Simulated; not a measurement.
# How far a parabola holds: energy against volume of zinc-blende AlSb

System: zinc-blende AlSb. Method: PBE (plane waves, PAW). Settings: plane-wave cutoff 520 eV, 10×10×10 k mesh, Fermi–Dirac smearing 0.01 eV, scalar-relativistic PAW data made under PBE. The cell has no free parameter but its volume, all volumes share cutoff and mesh, and the runs aren't spin-polarised. Energies are free energies at the run's smearing, counted from the lowest row; static lattice.

```
V (Å³/atom)  E (meV/atom)
-----------  ------------
28.344                  ?
28.947               8.00
29.550               1.93
30.153               0.00
30.756               1.79
31.359               6.91
```

The 5 complete rows are fitted with a parabola, E against V. With u = V - 30.2, the rows have u = -1.2530, -0.6500, -0.0470, 0.5560, 1.1590. Least squares gives E = -0.009 + 0.0972·u + 5.1272·u². Residuals (row less fit): 0.081, -0.164, 0.002, 0.160, -0.081; standard error 0.181 (degrees of freedom: 2). The fitted curve has its minimum at V = 30.2, where E = -0.01. Its curvature is d²E/dV² = 2 × 5.1272 meV/Å⁶, so B = V0·d²E/dV² × 0.1602 = 49.6 GPa.

Predict the withheld E at V = 28.344 from the fit, and compare with the calculation.

u = -1.8560, so E = -0.009 + 0.0972 × (-1.8560) + 5.1272 × (-1.8560)² = 17.472 meV/atom. The calculation gives 18.70 meV/atom, 1.228 meV/atom above the prediction (6.6 % of the range of E in the table). The row lies outside the fitted rows, so this is an extrapolation. From the scatter of the fitted rows alone, a prediction at this place has a standard error of 0.429 meV/atom, so the miss is 2.9 times that.

The residuals are curvature that a parabola lacks, not noise. A solid that stiffens under compression and softens on expansion lies above the parabola at the compressed end and under it at the expanded end, as this row does. A third-order Birch-Murnaghan fit to the whole scan has B0 = 49.3 GPa. Only scans are tabulated whose curvature falls smoothly with volume, and where the parabola meets the shown rows within 5 % of their range and misses the end by 0.1 meV or more.

Measured, for comparison: bulk modulus 58.2 GPa (temperature not stated, not corrected to a static lattice; as tabulated in Toher et al. (2017), arXiv:1611.05714). Computed less measured: bulk modulus -15 %.

Spin–orbit coupling is not included.
